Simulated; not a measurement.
For 1T (CdI2-type) PtS2, rVV10 (PAW) gives:

* **lattice constant a**: 3.625 Å
* **lattice parameter c**: 5.034 Å

Problem. What does HSE06-D3(BJ) (PAW) give for the same quantities?

Solution. 
- lattice constant a: 3.534 Å (shrinks by 2.5 %)
- lattice parameter c: 4.690 Å (shrinks by 6.8 %)

For comparison: lattice constant a 3.542 Å (measured, temperature not stated, not corrected to a static lattice; as tabulated in Björkman (2014), arXiv:1406.2436); lattice parameter c 5.036 Å (measured, temperature not stated, zero-point anharmonic expansion removed (computed with revB86b-DF2); no thermal correction; as tabulated in Björkman (2014), arXiv:1406.2436).

Changes are worked out from the printed values.

Unless a cell is named, each level is at its own relaxed cell (rVV10 19.10, HSE06-D3(BJ) 16.91 Å³/atom).

Levels without +SOC leave out spin–orbit coupling, which shifts energies and cells of such heavy elements.

Caveat: the program's density-functional and Hartree–Fock values are scalar-relativistic unless marked +SOC, with PAW data made under PBE.
